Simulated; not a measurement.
# BH (triplet): one geometry, many settings at distance B1–H2 = 1.938 Å

What do other methods and options give for BH (triplet) at this geometry, and how long do they take?

Method: the settings change from run to run; program: unnamed code, Gaussian basis.

17 further runs of the same task are left out: 10 that didn't finish, 7 set aside as unsound or not needed.

**1. The system**

The geometry derives from a PBE0/def2-TZVP stationary point (not a proven minimum). One bond is set to the value named and the two fragments are kept rigid.

2 atoms, charge 0, spin multiplicity 3.

Atoms are counted from 1 here; the program's logs count them from 0.

No contacts short enough for the rule that draws bonds.

**2. MRCISD+Q(relaxed)(4,5)/def2-mTZVP**

File in.yaml:

```yaml
crystal:
  periodic: [false, false, false]
  atoms:
    - {symbol: B, position_ang: [0.000000, 0.000000, 0.000000]}
    - {symbol: H, position_ang: [0.000000, 0.000000, 1.938000]}
basis:
  gaussian: {orbitals: def2-mTZVP}
magnetization: {spin_polarized: false, initial_magnetization: 2}
correlation: {method: fic_mrcisd_q_relaxed, electrons: outside_noble_gas, active_space: {window: {electrons: 4, orbitals: 5}, states: [{multiplicity: 3, weights: [1, 0.5]}, {multiplicity: 5, weights: [1]}]}}
```

The run is started by

```sh
dft run in.yaml --threads 1 --pin off --events-out ev --progress --plain --max-ram 2393MiB
```

The log of the run, cut to the lines that bear on the results:

```text
Functional definition: HF
  name "HF"
  cite "Fock, Z. Phys. 61, 126 (1930) doi:10.1007/BF01340294"
  parent pbe
[...]
355 factors; integrals over basis functions are off by at most 1.7e-7 eV
[...]
mean field -681.02038775 eV, -25.0270376378 hartree, gradient 1.4e-6 eV, S^2 2.000000; 4 other end points of the search recorded, 0 dependent functions left out
reference -681.02038775 eV, -25.0270376378 hartree; 4, 2 occupied and 18, 20 virtual orbitals, 355 factors
state -682.20909101 eV, -25.0707216768 hartree
state -682.19415973 eV, -25.0701729622 hartree
contracted CI cycle   1: correlation 0.00000000 eV, 0.0000000000 hartree, residual 6.33e0 eV
contracted CI cycle   2: correlation -0.70455354 eV, -0.0258918650 hartree, residual 1.41e0 eV
contracted CI cycle   3: correlation -0.74559897 eV, -0.0274002568 hartree, residual 5.15e-1 eV
contracted CI cycle   4: correlation -0.75260809 eV, -0.0276578371 hartree, residual 1.96e-1 eV
contracted CI cycle   5: correlation -0.75390366 eV, -0.0277054484 hartree, residual 1.09e-1 eV
contracted CI cycle   6: correlation -0.75429906 eV, -0.0277199792 hartree, residual 6.09e-2 eV
contracted CI cycle   7: correlation -0.75441052 eV, -0.0277240751 hartree, residual 3.36e-2 eV
contracted CI cycle   8: correlation -0.75443438 eV, -0.0277249520 hartree, residual 1.16e-2 eV
contracted CI cycle   9: correlation -0.75443700 eV, -0.0277250484 hartree, residual 3.32e-3 eV
[...]
contracted CI cycle   4: correlation -0.76733219 eV, -0.0281989380 hartree, residual 2.01e-1 eV
contracted CI cycle   5: correlation -0.76870728 eV, -0.0282494714 hartree, residual 1.13e-1 eV
contracted CI cycle   6: correlation -0.76913021 eV, -0.0282650138 hartree, residual 6.26e-2 eV
contracted CI cycle   7: correlation -0.76924656 eV, -0.0282692896 hartree, residual 3.35e-2 eV
contracted CI cycle   8: correlation -0.76926935 eV, -0.0282701270 hartree, residual 1.16e-2 eV
contracted CI cycle   9: correlation -0.76927202 eV, -0.0282702253 hartree, residual 3.37e-3 eV
contracted CI cycle  10: correlation -0.76927220 eV, -0.0282702321 hartree, residual 8.49e-4 eV
state -682.19415973 eV, -25.0701729622 hartree; corrected -682.97890416 eV, -25.0990117883 hartree
state -678.76357708 eV, -24.9441013753 hartree
contracted CI cycle   1: correlation 0.00000000 eV, 0.0000000000 hartree, residual 4.71e0 eV
contracted CI cycle   2: correlation -0.39765814 eV, -0.0146136672 hartree, residual 8.83e-1 eV
contracted CI cycle   3: correlation -0.41456120 eV, -0.0152348431 hartree, residual 3.40e-1 eV
contracted CI cycle   4: correlation -0.41830418 eV, -0.0153723952 hartree, residual 1.14e-1 eV
contracted CI cycle   5: correlation -0.41864990 eV, -0.0153851000 hartree, residual 3.19e-2 eV
contracted CI cycle   6: correlation -0.41866588 eV, -0.0153856872 hartree, residual 5.97e-3 eV
contracted CI cycle   7: correlation -0.41866666 eV, -0.0153857158 hartree, residual 1.26e-3 eV
contracted CI cycle   8: correlation -0.41866668 eV, -0.0153857166 hartree, residual 2.77e-4 eV
state -678.76357708 eV, -24.9441013753 hartree; corrected -679.18672189 eV, -24.9596516601 hartree
Total energy: -681.46165688 eV, -25.0432539791 hartree
```

Run time: 1.1 s. Hardware: 1 thread of Arm Neoverse N1, shared host.

From the report: 24 determinants; active occupations (of the averaged states) 1.53, 0.99, 0.81, 0.62, 0.06.

**3. MRCISD+Q(relaxed)(4,3)/def2-SVPD**

File in.yaml:

```yaml
crystal:
  periodic: [false, false, false]
  atoms:
    - {symbol: B, position_ang: [0.000000, 0.000000, 0.000000]}
    - {symbol: H, position_ang: [0.000000, 0.000000, 1.938000]}
basis:
  gaussian: {orbitals: def2-SVPD}
magnetization: {spin_polarized: false, initial_magnetization: 2}
correlation: {method: fic_mrcisd_q_relaxed, electrons: valence, active_space: {window: {electrons: 4, orbitals: 3}}}
```

The command is unchanged.

The log of the run, cut to the lines that bear on the results:

```text
Functional definition: HF
  name "HF"
  cite "Fock, Z. Phys. 61, 126 (1930) doi:10.1007/BF01340294"
  parent pbe
[...]
278 factors; integrals over basis functions are off by at most 1.8e-3 eV
[...]
mean field -680.22545968 eV, -24.9978245700 hartree, gradient 4.8e-6 eV, S^2 2.000000; 4 other end points of the search recorded, 0 dependent functions left out
reference -680.22545968 eV, -24.9978245700 hartree; 4, 2 occupied and 24, 26 virtual orbitals, 278 factors
state -680.22545968 eV, -24.9978245700 hartree
contracted CI cycle   1: correlation 0.00000000 eV, 0.0000000000 hartree, residual 8.10e0 eV
contracted CI cycle   2: correlation -1.79709847 eV, -0.0660421507 hartree, residual 2.60e0 eV
contracted CI cycle   3: correlation -2.02969930 eV, -0.0745900736 hartree, residual 1.48e0 eV
contracted CI cycle   4: correlation -2.10079663 eV, -0.0772028522 hartree, residual 5.52e-1 eV
contracted CI cycle   5: correlation -2.11340559 eV, -0.0776662228 hartree, residual 2.56e-1 eV
contracted CI cycle   6: correlation -2.11668022 eV, -0.0777865632 hartree, residual 1.39e-1 eV
contracted CI cycle   7: correlation -2.11739215 eV, -0.0778127264 hartree, residual 4.92e-2 eV
contracted CI cycle   8: correlation -2.11747205 eV, -0.0778156627 hartree, residual 1.90e-2 eV
contracted CI cycle   9: correlation -2.11748253 eV, -0.0778160476 hartree, residual 6.90e-3 eV
contracted CI cycle  10: correlation -2.11748389 eV, -0.0778160977 hartree, residual 2.71e-3 eV
contracted CI cycle  11: correlation -2.11748411 eV, -0.0778161058 hartree, residual 1.06e-3 eV
contracted CI cycle  12: correlation -2.11748414 eV, -0.0778161069 hartree, residual 4.03e-4 eV
contracted CI cycle  13: correlation -2.11748414 eV, -0.0778161070 hartree, residual 1.22e-4 eV
state -680.22545968 eV, -24.9978245700 hartree; corrected -682.60826935 eV, -25.0853912101 hartree
Total energy: -682.60826935 eV, -25.0853912101 hartree
```

It took 0.51 s on 1 thread of Arm Neoverse N1, shared host.

From the report: 4 determinants; active occupations 2.00, 1.00, 1.00.

**4. MP2 on UHF/def2-mTZVP**

File in.yaml:

```yaml
crystal:
  periodic: [false, false, false]
  atoms:
    - {symbol: B, position_ang: [0.000000, 0.000000, 0.000000]}
    - {symbol: H, position_ang: [0.000000, 0.000000, 1.938000]}
basis:
  gaussian: {orbitals: def2-mTZVP}
magnetization: {spin_polarized: true, initial_magnetization: 2}
correlation: {method: mp2, electrons: outside_noble_gas}
output: {forces: true}
```

Launched as before.

The log of the run, cut to the lines that bear on the results:

```text
Functional definition: HF
  name "HF"
  cite "Fock, Z. Phys. 61, 126 (1930) doi:10.1007/BF01340294"
  parent pbe
[...]
210 factors; integrals over basis functions are off by at most 3.7e-4 eV
[...]
mean field -681.34508899 eV, -25.0389701882 hartree, gradient 1.2e-6 eV, S^2 2.109521; 4 other end points of the search recorded, 0 dependent functions left out
1 core orbitals not correlated: weight in the atoms' cores, before any rotation towards them, 1.000 or more for the frozen orbitals, at most 0.000 for the correlated occupied ones
reference -681.34508899 eV, -25.0389701882 hartree; 3, 1 occupied and 18, 20 virtual orbitals, 210 factors
second order -0.93085860 eV of doubles, -0.00000000 eV of singles
[...]
Total energy: -682.27594760 eV, -25.0731786109 hartree
Atom 0 at     0.000000     0.000000     0.000000 Å, force     0.000000     0.000000     1.382475 eV/Å
Atom 1 at     0.000000     0.000000     1.938000 Å, force    -0.000000     0.000000    -1.382475 eV/Å
Dipole moment:    -0.000000     0.000000     0.016345 e Å
```

Run time: 0.21 s. Hardware: 1 thread of Arm Neoverse N1, shared host.

From the report: ⟨S²⟩ of the determinant 2.110 (pure triplet: 2.00).

**5. HF/def2-SVPD**

File in.yaml:

```yaml
crystal:
  periodic: [false, false, false]
  atoms:
    - {symbol: B, position_ang: [0.000000, 0.000000, 0.000000]}
    - {symbol: H, position_ang: [0.000000, 0.000000, 1.938000]}
basis:
  gaussian: {orbitals: def2-SVPD}
magnetization: {spin_polarized: false, initial_magnetization: 2}
hamiltonian: {xc: hf}
output: {forces: true, orbitals: {seedname: orbitals}}
```

Same command.

The log of the run, cut to the lines that bear on the results:

```text
Functional definition: HF
  name "HF"
  cite "Fock, Z. Phys. 61, 126 (1930) doi:10.1007/BF01340294"
  parent pbe
[...]
278 factors; integrals over basis functions are off by at most 1.8e-3 eV
[...]
mean field -680.22545968 eV, -24.9978245700 hartree, gradient 1.9e-5 eV, S^2 2.000000; 0 other end points of the search recorded, 0 dependent functions left out
[...]
reference -680.22545968 eV, -24.9978245700 hartree; 4, 2 occupied and 24, 26 virtual orbitals, 278 factors
Total energy: -680.22545968 eV, -24.9978245700 hartree
Atom 0 at     0.000000     0.000000     0.000000 Å, force     0.000000    -0.000000     0.635150 eV/Å
Atom 1 at     0.000000     0.000000     1.938000 Å, force    -0.000000     0.000000    -0.635150 eV/Å
Dipole moment:    -0.000000     0.000000     0.060150 e Å
```

Wall time 0.21 s (1 thread of Arm Neoverse N1, shared host).

**6. BCCD on ROHF/6-31G***

File in.yaml:

```yaml
crystal:
  periodic: [false, false, false]
  atoms:
    - {symbol: B, position_ang: [0.000000, 0.000000, 0.000000]}
    - {symbol: H, position_ang: [0.000000, 0.000000, 1.938000]}
basis:
  gaussian: {orbitals: "6-31G*"}
magnetization: {spin_polarized: false, initial_magnetization: 2}
correlation: {method: bccd, electrons: outside_noble_gas}
scf: {lower_state_search: full}
```

Launched as before.

The log of the run, cut to the lines that bear on the results:

```text
Functional definition: HF
  name "HF"
  cite "Fock, Z. Phys. 61, 126 (1930) doi:10.1007/BF01340294"
  parent pbe
[...]
171 factors; integrals over basis functions are off by at most 6.8e-4 eV
[...]
mean field -680.75743869 eV, -25.0173744378 hartree, gradient 4.6e-6 eV, S^2 2.000000; 9 other end points of the search recorded, 0 dependent functions left out
[...]
determinant -680.75743869 eV, -25.0173744378 hartree, with singles and doubles -682.67556323 eV, -25.0878642146 hartree
determinant -679.35313655 eV, -24.9657672861 hartree, with singles and doubles -681.04644517 eV, -25.0279952302 hartree
1 core orbitals not correlated: weight in the atoms' cores, before any rotation towards them, 1.000 or more for the frozen orbitals, at most 0.000 for the correlated occupied ones
reference -680.75743869 eV, -25.0173744378 hartree; 3, 1 occupied and 13, 15 virtual orbitals, 171 factors
second order -1.10141071 eV of doubles, -0.10550608 eV of singles
cycle   1  -1.95058118 eV  change   -3.2e-2 eV  update   1.9e-2
[...]
cycle  13  -1.91195655 eV  change   -3.3e-7 eV  update   7.0e-7
Total energy: -682.66939523 eV, -25.0876375449 hartree
```

It took 0.6 s on 1 thread of Arm Neoverse N1, shared host.

From the report: correlation -1.9120 eV; largest double amplitude 0.17.

**7. BCCD(T) on ROHF/def2-SVP**

File in.yaml:

```yaml
crystal:
  periodic: [false, false, false]
  atoms:
    - {symbol: B, position_ang: [0.000000, 0.000000, 0.000000]}
    - {symbol: H, position_ang: [0.000000, 0.000000, 1.938000]}
basis:
  gaussian: {orbitals: def2-SVP}
magnetization: {spin_polarized: false, initial_magnetization: 2}
correlation: {method: bccd_t, electrons: outside_noble_gas}
output: {forces: true}
```

The command is unchanged.

The log of the run, cut to the lines that bear on the results:

```text
Functional definition: HF
  name "HF"
  cite "Fock, Z. Phys. 61, 126 (1930) doi:10.1007/BF01340294"
  parent pbe
[...]
197 factors; integrals over basis functions are off by at most 2.2e-3 eV
[...]
mean field -680.21245968 eV, -24.9973468287 hartree, gradient 2.8e-6 eV, S^2 2.000000; 5 other end points of the search recorded, 0 dependent functions left out
[...]
determinant -680.21245968 eV, -24.9973468287 hartree, with singles and doubles -682.24967527 eV, -25.0722131209 hartree
determinant -678.78137093 eV, -24.9447552871 hartree, with singles and doubles -680.55275472 eV, -25.0098524408 hartree
1 core orbitals not correlated: weight in the atoms' cores, before any rotation towards them, 1.000 or more for the frozen orbitals, at most 0.000 for the correlated occupied ones
reference -680.21245968 eV, -24.9973468287 hartree; 3, 1 occupied and 15, 17 virtual orbitals, 197 factors
second order -1.16249584 eV of doubles, -0.11591369 eV of singles
cycle   1  -2.07678451 eV  change   -4.0e-2 eV  update   2.4e-2
[...]
cycle  14  -2.02987226 eV  change   -3.5e-7 eV  update   3.2e-7
perturbative correction -0.04457951 eV, -0.0016382666 hartree
[...]
Total energy: -682.28691145 eV, -25.0735815250 hartree
Atom 0 at     0.000000     0.000000     0.000000 Å, force     0.000000     0.000000     1.889581 eV/Å
Atom 1 at     0.000000     0.000000     1.938000 Å, force     0.000000     0.000000    -1.889581 eV/Å
Dipole moment:    -0.000000    -0.000000     0.013258 e Å
```

It took 0.87 s on 1 thread of Arm Neoverse N1, shared host.

From the report: correlation -2.0745 eV; largest double amplitude 0.16.

**8. CCSDT on UHF/aug-cc-pVDZ**

File in.yaml:

```yaml
crystal:
  periodic: [false, false, false]
  atoms:
    - {symbol: B, position_ang: [0.000000, 0.000000, 0.000000]}
    - {symbol: H, position_ang: [0.000000, 0.000000, 1.938000]}
basis:
  gaussian: {orbitals: aug-cc-pVDZ}
magnetization: {spin_polarized: true, initial_magnetization: 2}
correlation: {method: ccsdt, electrons: outside_noble_gas}
```

Same command.

The log of the run, cut to the lines that bear on the results:

```text
Functional definition: HF
  name "HF"
  cite "Fock, Z. Phys. 61, 126 (1930) doi:10.1007/BF01340294"
  parent pbe
[...]
513 factors; integrals over basis functions are off by at most 2.0e-7 eV
[...]
mean field -681.35379724 eV, -25.0392902103 hartree, gradient 2.4e-6 eV, S^2 2.112862; 7 other end points of the search recorded, 0 dependent functions left out
determinant -681.35379724 eV, -25.0392902103 hartree, with singles and doubles -683.13173509 eV, -25.1046282211 hartree
determinant -679.72592914 eV, -24.9794671610 hartree, with singles and doubles -681.49126296 eV, -25.0443419824 hartree
1 core orbitals not correlated: weight in the atoms' cores, before any rotation towards them, 1.000 or more for the frozen orbitals, at most 0.000 for the correlated occupied ones
reference -681.35379724 eV, -25.0392902103 hartree; 3, 1 occupied and 28, 30 virtual orbitals, 513 factors
second order -1.05558992 eV of doubles, -0.00000000 eV of singles
cycle   1  -1.40155982 eV  change   -3.5e-1 eV  update   6.9e-2
[...]
cycle  18  -1.84567706 eV  change   -2.3e-7 eV  update   1.2e-7
Total energy: -683.19947430 eV, -25.1071175912 hartree
```

Wall time 3 s (1 thread of Arm Neoverse N1, shared host).

From the report: ⟨S²⟩ of the determinant 2.113 (pure triplet: 2.00); correlation -1.8457 eV; T1 0.047; largest double amplitude 0.10.

**9. CCSDT on UHF/STO-3G**

File in.yaml:

```yaml
crystal:
  periodic: [false, false, false]
  atoms:
    - {symbol: B, position_ang: [0.000000, 0.000000, 0.000000]}
    - {symbol: H, position_ang: [0.000000, 0.000000, 1.938000]}
basis:
  gaussian: {orbitals: STO-3G}
magnetization: {spin_polarized: true, initial_magnetization: 2}
correlation: {method: ccsdt, electrons: all, diis_vectors: 4}
```

Launched as before.

The log of the run, cut to the lines that bear on the results:

```text
Functional definition: HF
  name "HF"
  cite "Fock, Z. Phys. 61, 126 (1930) doi:10.1007/BF01340294"
  parent pbe
[...]
77 factors; integrals over basis functions are off by at most 1.9e-8 eV
[...]
mean field -670.24897169 eV, -24.6311953987 hartree, gradient 4.5e-6 eV, S^2 2.146178; 4 other end points of the search recorded, 0 dependent functions left out
determinant -670.24897169 eV, -24.6311953987 hartree, with singles and doubles -671.33183605 eV, -24.6709899296 hartree
determinant -668.46831971 eV, -24.5657576451 hartree, with singles and doubles -669.55670069 eV, -24.6057549084 hartree
determinant -668.17484711 eV, -24.5549727262 hartree, with singles and doubles -668.27484889 eV, -24.5586477239 hartree
reference -670.24897169 eV, -24.6311953987 hartree; 4, 2 occupied and 2, 4 virtual orbitals, 77 factors
second order -0.38791454 eV of doubles, -0.00000000 eV of singles
cycle   1  -0.62172366 eV  change   -2.3e-1 eV  update   6.4e-2
[...]
cycle  18  -1.17243999 eV  change    4.6e-7 eV  update   1.6e-7
Total energy: -671.42141168 eV, -24.6742817736 hartree
```

Run time: 0.9 s. Hardware: 1 thread of Arm Neoverse N1, shared host.

From the report: ⟨S²⟩ of the determinant 2.146 (pure triplet: 2.00); correlation -1.1724 eV; T1 0.042; largest double amplitude 0.23.

**10. HF/6-31++G****

File in.yaml:

```yaml
crystal:
  periodic: [false, false, false]
  atoms:
    - {symbol: B, position_ang: [0.000000, 0.000000, 0.000000]}
    - {symbol: H, position_ang: [0.000000, 0.000000, 1.938000]}
basis:
  gaussian: {orbitals: "6-31++G**"}
magnetization: {spin_polarized: true, initial_magnetization: 2}
hamiltonian: {xc: hf}
output: {orbitals: {seedname: orbitals}}
```

The command is unchanged.

The log of the run:

```text
Functional definition: HF
  name "HF"
  cite "Fock, Z. Phys. 61, 126 (1930) doi:10.1007/BF01340294"
  parent pbe
  exchange = exact_x
  correlation = 0
283 factors; their error is unknown
mean field evaluation 1: about -680.4008 eV, gradient 5.6e0 eV
mean field evaluation 2: about -680.9474 eV, gradient 3.0e0 eV
mean field evaluation 4: about -681.1917 eV, gradient 5.6e-1 eV
mean field evaluation 8: about -681.2098 eV, gradient 1.2e-1 eV
mean field evaluation 16: about -680.2556 eV, gradient 5.0e0 eV
mean field evaluation 32: about -677.3927 eV, gradient 1.4e1 eV
mean field evaluation 64: about -681.2098 eV, gradient 1.2e-1 eV
mean field -681.21762425 eV, -25.0342859453 hartree, gradient 2.4e-5 eV, S^2 2.110523; 0 other end points of the search recorded, 0 dependent functions left out
reference -681.21762425 eV, -25.0342859453 hartree; 4, 2 occupied and 21, 23 virtual orbitals, 283 factors
Total energy: -681.21762425 eV, -25.0342859453 hartree
```

Run time: 0.12 s. Hardware: 1 thread of Arm Neoverse N1, shared host.

From the report: ⟨S²⟩ of the determinant 2.111 (pure triplet: 2.00).

**11. The runs in one table**

```csv
level,correlated,functions,energy (eV),time
"MRCISD+Q(relaxed)(4,5)/def2-mTZVP (mean of several states)",outside noble gas,22,-681.4617,1.1 s
"MRCISD+Q(relaxed)(4,3)/def2-SVPD",valence,28,-682.6083,0.51 s
MP2 on UHF/def2-mTZVP,outside noble gas,22,-682.2759,0.21 s
HF/def2-SVPD,,28,-680.2255,0.21 s
BCCD on ROHF/6-31G*,outside noble gas,17,-682.6694,0.6 s
BCCD(T) on ROHF/def2-SVP,outside noble gas,19,-682.2869,0.87 s
CCSDT on UHF/aug-cc-pVDZ,outside noble gas,32,-683.1995,3 s
CCSDT on UHF/STO-3G,all,6,-671.4214,0.9 s
HF/6-31++G**,,25,-681.2176,0.12 s
```

**12. Outcome**

| quantity | value |
| --- | --- |
| runs | 9 |
| quickest | HF/6-31++G**, 0.12 s |
| slowest | CCSDT on UHF/aug-cc-pVDZ, 3 s |

Total energies in different bases, with other cores or another treatment of relativity can't be set against each other. CCSDT on UHF/aug-cc-pVDZ took 25 times as long as HF/6-31++G**; the jobs differ in more than the method.
